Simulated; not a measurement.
# CH3Al (singlet): PBE, r2SCAN, PBE0, B3LYP, wB97M-V, HSE06 over vertical spin and charge gaps and displaced geometries, cc-pVDZ

Aim: run CH3Al (singlet) with these functionals over vertical spin and charge gaps and displaced geometries, and hold them against the top wave-function level at the same points.

Computed with an electronic-structure code, Gaussian basis. Level: cc-pVDZ, all electrons in the functionals.

To be run: PBE, r2SCAN, PBE0, B3LYP, wB97M-V, HSE06, at charge 0, singlet; charge 0, triplet; charge 1, doublet; displaced geometry v1; displaced geometry v2 (not every functional at every point).

15 further runs of the same task are left out: 2 for a known fault of the program, 6 that didn't finish, 7 set aside as unsound or not needed.

**1. What is computed**

The geometry is a PBE0/def2-TZVP stationary point (not a proven minimum).

5 atoms, charge 0, spin multiplicity 1.

Atoms are counted from 1 here; the program's logs count them from 0.

Bond lengths: Al1–C2 1.782 Å, Al1–H3 1.573 Å, C2–H4 1.086 Å, C2–H5 1.086 Å. Angles: C2–Al1–H3 171.1°, Al1–C2–H4 122.2°, Al1–C2–H5 122.2°, H4–C2–H5 114.3°.

No dispersion term is added; wB97M-V holds VV10 nonlocal correlation. B3LYP takes the VWN-RPA correlation. HSE06 is the plane-wave form.

The geometry shown and the zero of energy belong to the point charge 0, singlet. The yardstick, UCCSD(T), and other wave-function levels (R restricted, U unrestricted, valence and pair active spaces) come from earlier runs.

**2. PBE, charge 0, singlet**

Contents of in.yaml:

```yaml
crystal:
  periodic: [false, false, false]
  atoms:
    - {symbol: Al, position_ang: [-0.022898, 0.000000, 0.584948]}
    - {symbol: C, position_ang: [0.045057, -0.000001, -1.195748]}
    - {symbol: H, position_ang: [0.160619, 0.000001, 2.146962]}
    - {symbol: H, position_ang: [-0.042277, 0.912507, -1.778398]}
    - {symbol: H, position_ang: [-0.042277, -0.912509, -1.778397]}
basis:
  gaussian: {orbitals: cc-pVDZ}
magnetization: {spin_polarized: true, initial_magnetization: 0}
hamiltonian: {xc: {name: PBE}}
output: {orbitals: {seedname: orbitals}}
```

Run with:

```sh
$ dft run in.yaml --threads 1 --pin off --events-out ev --progress --plain --max-ram 2393MiB
```

Output (excerpt; [...] marks lines left out):

```text
Functional definition: PBE
  name "PBE"
  cite "Perdew, Burke & Ernzerhof, Phys. Rev. Lett. 77, 3865 (1996) doi:10.1103/PhysRevLett.77.3865"
  parent pbe
[...]
607 factors; their error is unknown
[...]
mean field -7674.71905059 eV, -282.0407229979 hartree, gradient 3.1e-5 eV, S^2 0.000000; 1 other end points of the search recorded, 0 dependent functions left out
reference -7674.71908437 eV, -282.0407242393 hartree; 11, 11 occupied and 36, 36 virtual orbitals, 607 factors
Total energy: -7674.71908437 eV, -282.0407242393 hartree
```

It took 1.2 s on 1 thread of Arm Neoverse V1, shared host.

From the report: ⟨S²⟩ of the determinant 0.000 (pure singlet: 0.00).

**3. PBE, charge 0, triplet**

in.yaml: that of step 2 with these lines changed.

```diff
@@ -10,3 +10,3 @@
   gaussian: {orbitals: cc-pVDZ}
-magnetization: {spin_polarized: true, initial_magnetization: 0}
+magnetization: {spin_polarized: true, initial_magnetization: 2}
 hamiltonian: {xc: {name: PBE}}
```

The command is unchanged.

Output (excerpt; [...] marks lines left out):

```text
Functional definition: PBE
  name "PBE"
  cite "Perdew, Burke & Ernzerhof, Phys. Rev. Lett. 77, 3865 (1996) doi:10.1103/PhysRevLett.77.3865"
  parent pbe
[...]
607 factors; their error is unknown
[...]
mean field -7672.83201674 eV, -281.9713757827 hartree, gradient 7.6e-6 eV, S^2 2.007845; 5 other end points of the search recorded, 0 dependent functions left out
reference -7672.83205494 eV, -281.9713771867 hartree; 12, 10 occupied and 35, 37 virtual orbitals, 607 factors
Total energy: -7672.83205494 eV, -281.9713771867 hartree
```

It took 4 s on 1 thread of Arm Neoverse V1, shared host.

From the report: ⟨S²⟩ of the determinant 2.008 (pure triplet: 2.00).

From charge 0, singlet: +1.887 eV.

**4. PBE, charge 1, doublet**

in.yaml: that of step 3 with these lines changed.

```diff
@@ -10,3 +10,4 @@
   gaussian: {orbitals: cc-pVDZ}
-magnetization: {spin_polarized: true, initial_magnetization: 2}
+total_charge: 1
+magnetization: {spin_polarized: true, initial_magnetization: 1}
 hamiltonian: {xc: {name: PBE}}
```

Launched as before.

Output (excerpt; [...] marks lines left out):

```text
Functional definition: PBE
  name "PBE"
  cite "Perdew, Burke & Ernzerhof, Phys. Rev. Lett. 77, 3865 (1996) doi:10.1103/PhysRevLett.77.3865"
  parent pbe
[...]
607 factors; their error is unknown
[...]
mean field -7667.23204682 eV, -281.7655806842 hartree, gradient 2.4e-5 eV, S^2 0.752731; 0 other end points of the search recorded, 0 dependent functions left out
reference -7667.23208388 eV, -281.7655820459 hartree; 11, 10 occupied and 36, 37 virtual orbitals, 607 factors
Total energy: -7667.23208388 eV, -281.7655820459 hartree
```

Run time: 1.2 s. Hardware: 1 thread of Arm Neoverse V1, shared host.

From the report: ⟨S²⟩ of the determinant 0.753 (pure doublet: 0.75).

From charge 0, singlet: +7.487 eV.

**5. PBE, displaced geometry v1**

Contents of in.yaml:

```yaml
crystal:
  periodic: [false, false, false]
  atoms:
    - {symbol: Al, position_ang: [-0.020104, 0.004134, 0.591811]}
    - {symbol: C, position_ang: [0.047018, -0.012010, -1.200038]}
    - {symbol: H, position_ang: [0.210544, 0.047302, 2.100059]}
    - {symbol: H, position_ang: [-0.095129, 0.896994, -1.795499]}
    - {symbol: H, position_ang: [-0.137514, -0.911843, -1.846987]}
basis:
  gaussian: {orbitals: cc-pVDZ}
magnetization: {spin_polarized: true, initial_magnetization: 0}
hamiltonian: {xc: {name: PBE}}
output: {orbitals: {seedname: orbitals}}
```

The command is unchanged.

Output (excerpt; [...] marks lines left out):

```text
Functional definition: PBE
  name "PBE"
  cite "Perdew, Burke & Ernzerhof, Phys. Rev. Lett. 77, 3865 (1996) doi:10.1103/PhysRevLett.77.3865"
  parent pbe
[...]
607 factors; their error is unknown
[...]
mean field -7674.69186246 eV, -282.0397238526 hartree, gradient 1.0e-5 eV, S^2 0.000000; 1 other end points of the search recorded, 0 dependent functions left out
reference -7674.69189594 eV, -282.0397250828 hartree; 11, 11 occupied and 36, 36 virtual orbitals, 607 factors
Total energy: -7674.69189594 eV, -282.0397250828 hartree
```

Run time: 1.2 s. Hardware: 1 thread of Arm Neoverse V1, shared host.

From the report: ⟨S²⟩ of the determinant 0.000 (pure singlet: 0.00).

From charge 0, singlet: +0.027 eV.

**6. PBE, displaced geometry v2**

Contents of in.yaml:

```yaml
crystal:
  periodic: [false, false, false]
  atoms:
    - {symbol: Al, position_ang: [0.029069, 0.002448, 0.582982]}
    - {symbol: C, position_ang: [-0.067850, 0.010821, -1.186120]}
    - {symbol: H, position_ang: [0.124332, -0.021601, 2.148410]}
    - {symbol: H, position_ang: [0.004545, 0.835636, -1.758736]}
    - {symbol: H, position_ang: [-0.098514, -1.008514, -1.861618]}
basis:
  gaussian: {orbitals: cc-pVDZ}
magnetization: {spin_polarized: true, initial_magnetization: 0}
hamiltonian: {xc: {name: PBE}}
output: {orbitals: {seedname: orbitals}}
```

The command is unchanged.

Output (excerpt; [...] marks lines left out):

```text
Functional definition: PBE
  name "PBE"
  cite "Perdew, Burke & Ernzerhof, Phys. Rev. Lett. 77, 3865 (1996) doi:10.1103/PhysRevLett.77.3865"
  parent pbe
[...]
607 factors; their error is unknown
[...]
mean field -7674.33354978 eV, -282.0265561042 hartree, gradient 3.8e-5 eV, S^2 0.000000; 1 other end points of the search recorded, 0 dependent functions left out
reference -7674.33358367 eV, -282.0265573498 hartree; 11, 11 occupied and 36, 36 virtual orbitals, 607 factors
Total energy: -7674.33358367 eV, -282.0265573498 hartree
```

Wall time 1.2 s (1 thread of Arm Neoverse V1, shared host).

From the report: ⟨S²⟩ of the determinant 0.000 (pure singlet: 0.00).

From charge 0, singlet: +0.386 eV.

**7. r2SCAN, charge 0, singlet**

Contents of in.yaml:

```yaml
crystal:
  periodic: [false, false, false]
  atoms:
    - {symbol: Al, position_ang: [-0.022898, 0.000000, 0.584948]}
    - {symbol: C, position_ang: [0.045057, -0.000001, -1.195748]}
    - {symbol: H, position_ang: [0.160619, 0.000001, 2.146962]}
    - {symbol: H, position_ang: [-0.042277, 0.912507, -1.778398]}
    - {symbol: H, position_ang: [-0.042277, -0.912509, -1.778397]}
basis:
  gaussian: {orbitals: cc-pVDZ}
magnetization: {spin_polarized: true, initial_magnetization: 0}
hamiltonian: {xc: {name: r2SCAN}}
output: {forces: true}
```

The command is unchanged.

Output (excerpt; [...] marks lines left out):

```text
Functional definition: r2SCAN
  name "r2SCAN"
  cite "Furness, Kaplan, Ning, Perdew & Sun, J. Phys. Chem. Lett. 11, 8208 (2020) doi:10.1021/acs.jpclett.0c02405"
  cite "Furness, Kaplan, Ning, Perdew & Sun, J. Phys. Chem. Lett. 11, 9248 (2020) doi:10.1021/acs.jpclett.0c03077"
  parent r2scan
[...]
607 factors; their error is unknown
[...]
Atom 1 at     0.045057    -0.000001    -1.195748 Å, force     0.126999     0.000000     0.043492 eV/Å
Atom 2 at     0.160619     0.000001     2.146962 Å, force     0.027642     0.000000     0.084364 eV/Å
Atom 3 at    -0.042277     0.912507    -1.778398 Å, force    -0.044443     0.325799    -0.223407 eV/Å
Atom 4 at    -0.042277    -0.912509    -1.778397 Å, force    -0.044443    -0.325800    -0.223406 eV/Å
Dipole moment:    -0.030826     0.000000     0.355026 e Å
```

It took 4.2 s on 1 thread of Arm Neoverse V1, shared host.

From the report: ⟨S²⟩ of the determinant 0.000 (pure singlet: 0.00).

**8. r2SCAN, charge 0, triplet**

in.yaml: that of step 7 with these lines changed.

```diff
@@ -10,4 +10,3 @@
   gaussian: {orbitals: cc-pVDZ}
-magnetization: {spin_polarized: true, initial_magnetization: 0}
+magnetization: {spin_polarized: true, initial_magnetization: 2}
 hamiltonian: {xc: {name: r2SCAN}}
-output: {forces: true}
```

Launched as before.

Output (excerpt; [...] marks lines left out):

```text
Functional definition: r2SCAN
  name "r2SCAN"
  cite "Furness, Kaplan, Ning, Perdew & Sun, J. Phys. Chem. Lett. 11, 8208 (2020) doi:10.1021/acs.jpclett.0c02405"
  cite "Furness, Kaplan, Ning, Perdew & Sun, J. Phys. Chem. Lett. 11, 9248 (2020) doi:10.1021/acs.jpclett.0c03077"
  parent r2scan
[...]
607 factors; their error is unknown
[...]
mean field -7676.90105375 eV, -282.1209101349 hartree, gradient 1.2e-5 eV, S^2 2.016063; 5 other end points of the search recorded, 0 dependent functions left out
reference -7676.90106788 eV, -282.1209106541 hartree; 12, 10 occupied and 35, 37 virtual orbitals, 607 factors
Total energy: -7676.90106788 eV, -282.1209106541 hartree
```

Run time: 9.5 s. Hardware: 1 thread of Arm Neoverse V1, shared host.

From the report: ⟨S²⟩ of the determinant 2.016 (pure triplet: 2.00).

From charge 0, singlet: +1.656 eV.

**9. r2SCAN, charge 1, doublet**

in.yaml: that of step 8 with these lines changed.

```diff
@@ -10,3 +10,4 @@
   gaussian: {orbitals: cc-pVDZ}
-magnetization: {spin_polarized: true, initial_magnetization: 2}
+total_charge: 1
+magnetization: {spin_polarized: true, initial_magnetization: 1}
 hamiltonian: {xc: {name: r2SCAN}}
```

The command is unchanged.

Output (excerpt; [...] marks lines left out):

```text
Functional definition: r2SCAN
  name "r2SCAN"
  cite "Furness, Kaplan, Ning, Perdew & Sun, J. Phys. Chem. Lett. 11, 8208 (2020) doi:10.1021/acs.jpclett.0c02405"
  cite "Furness, Kaplan, Ning, Perdew & Sun, J. Phys. Chem. Lett. 11, 9248 (2020) doi:10.1021/acs.jpclett.0c03077"
  parent r2scan
[...]
607 factors; their error is unknown
[...]
mean field -7671.25765401 eV, -281.9135190195 hartree, gradient 5.0e-5 eV, S^2 0.754933; 0 other end points of the search recorded, 0 dependent functions left out
reference -7671.25766736 eV, -281.9135195101 hartree; 11, 10 occupied and 36, 37 virtual orbitals, 607 factors
Total energy: -7671.25766736 eV, -281.9135195101 hartree
```

It took 2.9 s on 1 thread of Arm Neoverse V1, shared host.

From the report: ⟨S²⟩ of the determinant 0.755 (pure doublet: 0.75).

From charge 0, singlet: +7.300 eV.

**10. r2SCAN, displaced geometry v1**

Contents of in.yaml:

```yaml
crystal:
  periodic: [false, false, false]
  atoms:
    - {symbol: Al, position_ang: [-0.020104, 0.004134, 0.591811]}
    - {symbol: C, position_ang: [0.047018, -0.012010, -1.200038]}
    - {symbol: H, position_ang: [0.210544, 0.047302, 2.100059]}
    - {symbol: H, position_ang: [-0.095129, 0.896994, -1.795499]}
    - {symbol: H, position_ang: [-0.137514, -0.911843, -1.846987]}
basis:
  gaussian: {orbitals: cc-pVDZ}
magnetization: {spin_polarized: true, initial_magnetization: 0}
hamiltonian: {xc: {name: r2SCAN}}
output: {forces: true}
```

Same command.

Output (excerpt; [...] marks lines left out):

```text
Functional definition: r2SCAN
  name "r2SCAN"
  cite "Furness, Kaplan, Ning, Perdew & Sun, J. Phys. Chem. Lett. 11, 8208 (2020) doi:10.1021/acs.jpclett.0c02405"
  cite "Furness, Kaplan, Ning, Perdew & Sun, J. Phys. Chem. Lett. 11, 9248 (2020) doi:10.1021/acs.jpclett.0c03077"
  parent r2scan
[...]
607 factors; their error is unknown
[...]
Atom 1 at     0.047018    -0.012010    -1.200038 Å, force    -0.142956    -0.701241    -0.776823 eV/Å
Atom 2 at     0.210544     0.047302     2.100059 Å, force     0.185327     0.009129     0.772756 eV/Å
Atom 3 at    -0.095129     0.896994    -1.795499 Å, force     0.029696     0.231031     0.060487 eV/Å
Atom 4 at    -0.137514    -0.911843    -1.846987 Å, force     0.171205     0.491452     0.632891 eV/Å
Dipole moment:    -0.037868     0.001643     0.368761 e Å
```

Wall time 6 s (1 thread of Arm Neoverse V1, shared host).

From the report: ⟨S²⟩ of the determinant 0.000 (pure singlet: 0.00).

From charge 0, singlet: +0.031 eV.

**11. r2SCAN, displaced geometry v2**

Contents of in.yaml:

```yaml
crystal:
  periodic: [false, false, false]
  atoms:
    - {symbol: Al, position_ang: [0.029069, 0.002448, 0.582982]}
    - {symbol: C, position_ang: [-0.067850, 0.010821, -1.186120]}
    - {symbol: H, position_ang: [0.124332, -0.021601, 2.148410]}
    - {symbol: H, position_ang: [0.004545, 0.835636, -1.758736]}
    - {symbol: H, position_ang: [-0.098514, -1.008514, -1.861618]}
basis:
  gaussian: {orbitals: cc-pVDZ}
magnetization: {spin_polarized: true, initial_magnetization: 0}
hamiltonian: {xc: {name: r2SCAN}}
```

The command is unchanged.

Output (excerpt; [...] marks lines left out):

```text
Functional definition: r2SCAN
  name "r2SCAN"
  cite "Furness, Kaplan, Ning, Perdew & Sun, J. Phys. Chem. Lett. 11, 8208 (2020) doi:10.1021/acs.jpclett.0c02405"
  cite "Furness, Kaplan, Ning, Perdew & Sun, J. Phys. Chem. Lett. 11, 9248 (2020) doi:10.1021/acs.jpclett.0c03077"
  parent r2scan
[...]
607 factors; their error is unknown
[...]
mean field -7678.16356378 eV, -282.1673065227 hartree, gradient 1.6e-5 eV, S^2 0.000000; 1 other end points of the search recorded, 0 dependent functions left out
reference -7678.16357725 eV, -282.1673070178 hartree; 11, 11 occupied and 36, 36 virtual orbitals, 607 factors
Total energy: -7678.16357725 eV, -282.1673070178 hartree
```

Wall time 3.1 s (1 thread of Arm Neoverse V1, shared host).

From the report: ⟨S²⟩ of the determinant 0.000 (pure singlet: 0.00).

From charge 0, singlet: +0.394 eV.

**12. PBE0, charge 0, singlet**

Contents of in.yaml:

```yaml
crystal:
  periodic: [false, false, false]
  atoms:
    - {symbol: Al, position_ang: [-0.022898, 0.000000, 0.584948]}
    - {symbol: C, position_ang: [0.045057, -0.000001, -1.195748]}
    - {symbol: H, position_ang: [0.160619, 0.000001, 2.146962]}
    - {symbol: H, position_ang: [-0.042277, 0.912507, -1.778398]}
    - {symbol: H, position_ang: [-0.042277, -0.912509, -1.778397]}
basis:
  gaussian: {orbitals: cc-pVDZ}
magnetization: {spin_polarized: true, initial_magnetization: 0}
hamiltonian: {xc: {name: PBE0}}
output: {forces: true, orbitals: {seedname: orbitals}}
```

Launched as before.

Output (excerpt; [...] marks lines left out):

```text
Functional definition: PBE0
  name "PBE0"
  cite "Adamo & Barone, J. Chem. Phys. 110, 6158 (1999) doi:10.1063/1.478522"
  cite "Perdew, Burke & Ernzerhof, Phys. Rev. Lett. 77, 3865 (1996) doi:10.1103/PhysRevLett.77.3865"
  parent pbe
[...]
443 factors; integrals over basis functions are off by at most 1.1e-3 eV
[...]
Atom 1 at     0.045057    -0.000001    -1.195748 Å, force     0.087433     0.000000     0.040246 eV/Å
Atom 2 at     0.160619     0.000001     2.146962 Å, force     0.017043     0.000000     0.097203 eV/Å
Atom 3 at    -0.042277     0.912507    -1.778398 Å, force    -0.033097     0.314688    -0.175409 eV/Å
Atom 4 at    -0.042277    -0.912509    -1.778397 Å, force    -0.033097    -0.314688    -0.175409 eV/Å
Dipole moment:    -0.036145     0.000000     0.377286 e Å
```

Wall time 1.8 s (1 thread of Arm Neoverse V1, shared host).

From the report: ⟨S²⟩ of the determinant 0.000 (pure singlet: 0.00).

**13. PBE0, charge 0, triplet**

in.yaml: that of step 12 with these lines changed.

```diff
@@ -10,4 +10,4 @@
   gaussian: {orbitals: cc-pVDZ}
-magnetization: {spin_polarized: true, initial_magnetization: 0}
+magnetization: {spin_polarized: true, initial_magnetization: 2}
 hamiltonian: {xc: {name: PBE0}}
-output: {forces: true, orbitals: {seedname: orbitals}}
+output: {orbitals: {seedname: orbitals}}
```

Same command.

Output (excerpt; [...] marks lines left out):

```text
Functional definition: PBE0
  name "PBE0"
  cite "Adamo & Barone, J. Chem. Phys. 110, 6158 (1999) doi:10.1063/1.478522"
  cite "Perdew, Burke & Ernzerhof, Phys. Rev. Lett. 77, 3865 (1996) doi:10.1103/PhysRevLett.77.3865"
  parent pbe
[...]
443 factors; integrals over basis functions are off by at most 1.1e-3 eV
[...]
mean field -7673.75747109 eV, -282.0053856030 hartree, gradient 6.6e-6 eV, S^2 2.010504; 5 other end points of the search recorded, 0 dependent functions left out
reference -7673.75750007 eV, -282.0053866681 hartree; 12, 10 occupied and 35, 37 virtual orbitals, 443 factors
Total energy: -7673.75750007 eV, -282.0053866681 hartree
```

Wall time 3.5 s (1 thread of Arm Neoverse V1, shared host).

From the report: ⟨S²⟩ of the determinant 2.011 (pure triplet: 2.00).

From charge 0, singlet: +1.734 eV.

**14. PBE0, charge 1, doublet**

in.yaml: that of step 13 with these lines changed.

```diff
@@ -10,3 +10,4 @@
   gaussian: {orbitals: cc-pVDZ}
-magnetization: {spin_polarized: true, initial_magnetization: 2}
+total_charge: 1
+magnetization: {spin_polarized: true, initial_magnetization: 1}
 hamiltonian: {xc: {name: PBE0}}
```

The command is unchanged.

Output (excerpt; [...] marks lines left out):

```text
Functional definition: PBE0
  name "PBE0"
  cite "Adamo & Barone, J. Chem. Phys. 110, 6158 (1999) doi:10.1063/1.478522"
  cite "Perdew, Burke & Ernzerhof, Phys. Rev. Lett. 77, 3865 (1996) doi:10.1103/PhysRevLett.77.3865"
  parent pbe
[...]
443 factors; integrals over basis functions are off by at most 1.1e-3 eV
[...]
mean field -7668.18956015 eV, -281.8007686500 hartree, gradient 1.3e-5 eV, S^2 0.753284; 0 other end points of the search recorded, 0 dependent functions left out
reference -7668.18958730 eV, -281.8007696475 hartree; 11, 10 occupied and 36, 37 virtual orbitals, 443 factors
Total energy: -7668.18958730 eV, -281.8007696475 hartree
```

Run time: 1.6 s. Hardware: 1 thread of Arm Neoverse V1, shared host.

From the report: ⟨S²⟩ of the determinant 0.753 (pure doublet: 0.75).

From charge 0, singlet: +7.302 eV.

**15. PBE0, displaced geometry v1**

Contents of in.yaml:

```yaml
crystal:
  periodic: [false, false, false]
  atoms:
    - {symbol: Al, position_ang: [-0.020104, 0.004134, 0.591811]}
    - {symbol: C, position_ang: [0.047018, -0.012010, -1.200038]}
    - {symbol: H, position_ang: [0.210544, 0.047302, 2.100059]}
    - {symbol: H, position_ang: [-0.095129, 0.896994, -1.795499]}
    - {symbol: H, position_ang: [-0.137514, -0.911843, -1.846987]}
basis:
  gaussian: {orbitals: cc-pVDZ}
magnetization: {spin_polarized: true, initial_magnetization: 0}
hamiltonian: {xc: {name: PBE0}}
output: {forces: true, orbitals: {seedname: orbitals}}
```

Launched as before.

Output (excerpt; [...] marks lines left out):

```text
Functional definition: PBE0
  name "PBE0"
  cite "Adamo & Barone, J. Chem. Phys. 110, 6158 (1999) doi:10.1063/1.478522"
  cite "Perdew, Burke & Ernzerhof, Phys. Rev. Lett. 77, 3865 (1996) doi:10.1103/PhysRevLett.77.3865"
  parent pbe
[...]
442 factors; integrals over basis functions are off by at most 1.1e-3 eV
[...]
Atom 1 at     0.047018    -0.012010    -1.200038 Å, force    -0.201363    -0.700471    -0.793993 eV/Å
Atom 2 at     0.210544     0.047302     2.100059 Å, force     0.172396     0.009056     0.792280 eV/Å
Atom 3 at    -0.095129     0.896994    -1.795499 Å, force     0.048434     0.216904     0.110971 eV/Å
Atom 4 at    -0.137514    -0.911843    -1.846987 Å, force     0.190610     0.506413     0.687966 eV/Å
Dipole moment:    -0.044706     0.001850     0.391148 e Å
```

It took 1.8 s on 1 thread of Arm Neoverse V1, shared host.

From the report: ⟨S²⟩ of the determinant 0.000 (pure singlet: 0.00).

From charge 0, singlet: +0.039 eV.

**16. PBE0, displaced geometry v2**

Contents of in.yaml:

```yaml
crystal:
  periodic: [false, false, false]
  atoms:
    - {symbol: Al, position_ang: [0.029069, 0.002448, 0.582982]}
    - {symbol: C, position_ang: [-0.067850, 0.010821, -1.186120]}
    - {symbol: H, position_ang: [0.124332, -0.021601, 2.148410]}
    - {symbol: H, position_ang: [0.004545, 0.835636, -1.758736]}
    - {symbol: H, position_ang: [-0.098514, -1.008514, -1.861618]}
basis:
  gaussian: {orbitals: cc-pVDZ}
magnetization: {spin_polarized: true, initial_magnetization: 0}
hamiltonian: {xc: {name: PBE0}}
output: {orbitals: {seedname: orbitals}}
```

The command is unchanged.

Output (excerpt; [...] marks lines left out):

```text
Functional definition: PBE0
  name "PBE0"
  cite "Adamo & Barone, J. Chem. Phys. 110, 6158 (1999) doi:10.1063/1.478522"
  cite "Perdew, Burke & Ernzerhof, Phys. Rev. Lett. 77, 3865 (1996) doi:10.1103/PhysRevLett.77.3865"
  parent pbe
[...]
442 factors; integrals over basis functions are off by at most 1.5e-3 eV
[...]
mean field -7675.09347898 eV, -282.0544829872 hartree, gradient 1.7e-5 eV, S^2 0.000000; 1 other end points of the search recorded, 0 dependent functions left out
reference -7675.09350468 eV, -282.0544839317 hartree; 11, 11 occupied and 36, 36 virtual orbitals, 442 factors
Total energy: -7675.09350468 eV, -282.0544839317 hartree
```

Wall time 1.6 s (1 thread of Arm Neoverse V1, shared host).

From the report: ⟨S²⟩ of the determinant 0.000 (pure singlet: 0.00).

From charge 0, singlet: +0.398 eV.

(Part 1 of 2 ends here.)
